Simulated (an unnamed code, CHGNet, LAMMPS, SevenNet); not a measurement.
## Ladder of methods for the elastic constant C11 of fcc Pb

Reference value: 50 GPa (measured, temperature not stated, no zero-point or thermal correction; as tabulated in Brink et al. (2023), arXiv:2211.14170).

```json
[
 {"level (code)": "Morse jacobson2022 (LAMMPS)", "value (GPa)": "52.9", "cell (Å³/atom)": "29.77", "difference (%)": "+5.8"},
 {"level (code)": "CHGNet 0.3.0 (CHGNet)", "value (GPa)": "27.7", "cell (Å³/atom)": "32.14", "difference (%)": "-45"},
 {"level (code)": "SevenNet-0 (SevenNet)", "value (GPa)": "38.0", "cell (Å³/atom)": "31.97", "difference (%)": "-24"},
 {"level (code)": "SevenNet-l3i5 (SevenNet)", "value (GPa)": "37.9", "cell (Å³/atom)": "31.99", "difference (%)": "-24"},
 {"level (code)": "LDA (unnamed code)", "value (GPa)": "59.9", "cell (Å³/atom)": "29.05", "difference (%)": "+19.8"},
 {"level (code)": "PBE (unnamed code)", "value (GPa)": "47.1", "cell (Å³/atom)": "32.01", "difference (%)": "-5.8"},
 {"level (code)": "PBEsol (unnamed code)", "value (GPa)": "55.3", "cell (Å³/atom)": "30.02", "difference (%)": "+10.6"},
 {"level (code)": "r²SCAN (unnamed code)", "value (GPa)": "50.5", "cell (Å³/atom)": "31.13", "difference (%)": "+1.0"}
]
```

Leaving aside Morse jacobson2022, which can be fitted to such values or carry a doubt: The reference's temperature isn't stated, so close values are not ranked against it. Off by more than 25 % (a bound picked here): CHGNet 0.3.0 (-45 %).

The measured value isn't corrected to a static lattice, so vibrations enter the comparison. A static lattice is as a rule stiffer than a warm one, by over a tenth in soft solids.  Density-functional levels without +SOC have no spin–orbit coupling. Each level is taken at its own relaxed cell. Cutoffs differ between the levels. The unnamed code's density-functional and Hartree–Fock values are scalar-relativistic unless marked +SOC, with PAW data made under PBE.

Empirical potentials (Morse jacobson2022) are fitted to chosen data, which need not cover the solid at hand: agreement can be built in, and what lay outside the fit can be far off. Machine-learned potentials (CHGNet 0.3.0, SevenNet-0, SevenNet-l3i5) are trained on DFT data, which may include these solids.

Differences are worked out from the printed values.

The unnamed code is an electronic-structure program.
